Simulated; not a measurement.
**AlNH (quartet): trial inputs and their diagnosis**

4 inputs are run for AlNH (quartet) as typed; the log has to tell whether the result can be used and what must change.

Computed with an electronic-structure code, Gaussian basis. Level: the settings change from run to run.

15 further runs of the same task are left out: 5 that didn't finish, 10 set aside as unsound or not needed.

### 1 What is computed

The geometry is a PBE0/def2-TZVP stationary point (not a proven minimum) of the parent state, kept for this charge and spin.

3 atoms, charge 0, spin multiplicity 4.

Atoms are counted from 1 here; the program's logs count them from 0.

Bond lengths: Al1–N2 1.733 Å, Al1–H3 1.580 Å. Angles: N2–Al1–H3 180.0°.

### 2 Try 1

Contents of in.yaml:

```yaml
crystal:
  periodic: [false, false, false]
  atoms:
    - {symbol: Al, position_ang: [0.000000, 0.000000, 0.050833]}
    - {symbol: N, position_ang: [0.000000, 0.000000, -1.681761]}
    - {symbol: H, position_ang: [0.000000, 0.000000, 1.630928]}
basis:
  gaussian: {orbitals: "6-31G*"}
magnetization: {spin_polarized: false, initial_magnetization: 3}
correlation: {active_space: {ras: {orbitals: [3, 3, 24], electrons: 10, max_holes: 2, max_particles: 2}, fixed_orbitals: true}}
```

On the command line:

```bash
dft run in.yaml --threads 1 --pin off --events-out ev --progress --plain --max-ram 2393MiB
```

The log of the run:

```text
Functional definition: HF
  name "HF"
  cite "Fock, Z. Phys. 61, 126 (1930) doi:10.1007/BF01340294"
  parent pbe
  exchange = exact_x
  correlation = 0
332 factors; integrals over basis functions are off by at most 8.1e-4 eV
mean field evaluation 1: about -8074.6154 eV, gradient 8.7e0 eV
mean field evaluation 2: about -8074.6375 eV, gradient 8.8e0 eV
mean field evaluation 4: about -8075.0307 eV, gradient 6.5e-1 eV
mean field evaluation 8: about -8075.0341 eV, gradient 1.1e-3 eV
mean field evaluation 16: about -8075.0603 eV, gradient 4.4e-1 eV
mean field evaluation 32: about -8075.1108 eV, gradient 1.1e-1 eV
mean field evaluation 64: about -8074.8254 eV, gradient 2.3e-1 eV
mean field evaluation 96: about -8074.9349 eV, gradient 5.7e0 eV
mean field evaluation 128: about -8073.5210 eV, gradient 5.0e-1 eV
mean field evaluation 160: about -8073.7502 eV, gradient 3.5e0 eV
mean field evaluation 192: about -8075.1003 eV, gradient 3.9e-1 eV
mean field evaluation 224: about -8075.0341 eV, gradient 7.8e-5 eV
mean field -8075.11229417 eV, -296.7549033030 hartree, gradient 3.8e-6 eV, S^2 3.750000; 23 other end points of the search recorded, 0 dependent functions left out
reference -8075.11229417 eV, -296.7549033030 hartree; 12, 9 occupied and 24, 27 virtual orbitals, 332 factors
Error: 10 electrons in 30 orbitals form no window around the highest filled level of the reference
```

It took 1.2 s on 1 thread of Intel Xeon Platinum 8175M at 2.50GHz, shared host.

Diagnosis: The run stopped with an error. The electron count of the restricted space is wrong. To mend it, count the correlated electrons again.

### 3 Try 2

Contents of in.yaml:

```yaml
crystal:
  periodic: [false, false, false]
  atoms:
    - {symbol: Al, position_ang: [0.000000, 0.000000, 0.050833]}
    - {symbol: N, position_ang: [0.000000, 0.000000, -1.681761]}
    - {symbol: H, position_ang: [0.000000, 0.000000, 1.630928]}
basis:
  gaussian: {orbitals: 6-31G}
magnetization: {spin_polarized: false, initial_magnetization: 3}
hamiltonian: {xc: r2scan}
correlation: {method: sc_nevpt2, electrons: all, active_space: {window: {electrons: 5, orbitals: 5}}}
```

Launched as before.

The log of the run:

```text
Error: invalid value for `correlation.active_space`: it starts from restricted Hartree–Fock orbitals; set hamiltonian.xc: hf without magnetization.spin_polarized
```

Wall time 0.03 s (1 thread of Intel Xeon Platinum 8175M at 2.50GHz, shared host).

**Diagnosis.** The run was refused. An active space is asked on a functional's orbitals. To mend it, start from Hartree-Fock.

### 4 Try 3

Contents of in.yaml:

```yaml
crystal:
  periodic: [false, false, false]
  atoms:
    - {symbol: Al, position_ang: [0.000000, 0.000000, 0.050833]}
    - {symbol: N, position_ang: [0.000000, 0.000000, -1.681761]}
    - {symbol: H, position_ang: [0.000000, 0.000000, 1.630928]}
basis:
  gaussian: {orbitals: STO-3G}
magnetization: {spin_polarized: false, initial_magnetization: 3}
correlation: {method: sc_nevpt2, electrons: all, active_space: {window: {electrons: 5, orbitals: 5}, states: [{multiplicity: 4, irrep: 12, weights: [1]}]}}
```

Launched as before.

The log of the run:

```text
Functional definition: HF
  name "HF"
  cite "Fock, Z. Phys. 61, 126 (1930) doi:10.1007/BF01340294"
  parent pbe
  exchange = exact_x
  correlation = 0
241 factors; integrals over basis functions are off by at most 2.6e-8 eV
mean field evaluation 1: about -7975.3659 eV, gradient 9.1e0 eV
mean field evaluation 2: about -7975.3996 eV, gradient 9.1e0 eV
mean field evaluation 4: about -7975.7393 eV, gradient 4.8e-1 eV
mean field evaluation 8: about -7975.7407 eV, gradient 6.8e-7 eV
mean field evaluation 16: about -7975.6026 eV, gradient 9.7e-7 eV
mean field evaluation 32: about -7975.7532 eV, gradient 7.2e-5 eV
mean field evaluation 64: about -7973.9614 eV, gradient 2.4e0 eV
mean field -7975.75321821 eV, -293.1035246095 hartree, gradient 2.0e-6 eV, S^2 3.750000; 10 other end points of the search recorded, 0 dependent functions left out
reference -7975.74074018 eV, -293.1030660503 hartree; 12, 9 occupied and 3, 6 virtual orbitals, 241 factors
Error: the irrep 12 is not accepted for these orbitals, which take A1, B1, B2, A2, or 1 to 4
```

Wall time 0.24 s (1 thread of Intel Xeon Platinum 8175M at 2.50GHz, shared host).

Diagnosis: The run stopped with an error. The symmetry label isn't in the molecule's group. To mend it, name an irrep that the log lists.

### 5 Try 4

Contents of in.yaml:

```yaml
crystal:
  periodic: [false, false, false]
  atoms:
    - {symbol: Al, position_ang: [0.000000, 0.000000, 0.050833]}
    - {symbol: N, position_ang: [0.000000, 0.000000, -1.681761]}
    - {symbol: H, position_ang: [0.000000, 0.000000, 1.630928]}
basis:
  gaussian: {orbitals: STO-3G}
magnetization: {spin_polarized: false, initial_magnetization: 3}
correlation: {active_space: {window: {electrons: 5, orbitals: 5}, places: [1, 2]}}
accuracy: high
scf: {lower_state_search: light}
```

Launched as before.

The log of the run:

```text
Error: invalid value for `correlation.active_space`: name one of window, places and ras
```

Wall time 0.03 s (1 thread of Intel Xeon Platinum 8175M at 2.50GHz, shared host).

What is wrong: The run was refused. The active space is defined twice. Fix: keep one definition.

### 6 How the runs ended

| try | level | ended | cause | time |
| --- | --- | --- | --- | --- |
| 1 | CISD/6-31G* | stopped by an error | the electron count of the restricted space is wrong | 1.2 s |
| 2 | NEVPT2(5,5)/6-31G | refused | an active space is asked on a functional's orbitals | 0.03 s |
| 3 | NEVPT2(5,5)/STO-3G | stopped by an error | the symmetry label isn't in the molecule's group | 0.24 s |
| 4 | CASSCF(5,5)/STO-3G | refused | the active space is defined twice | 0.03 s |

2 stopped by an error, 2 refused.
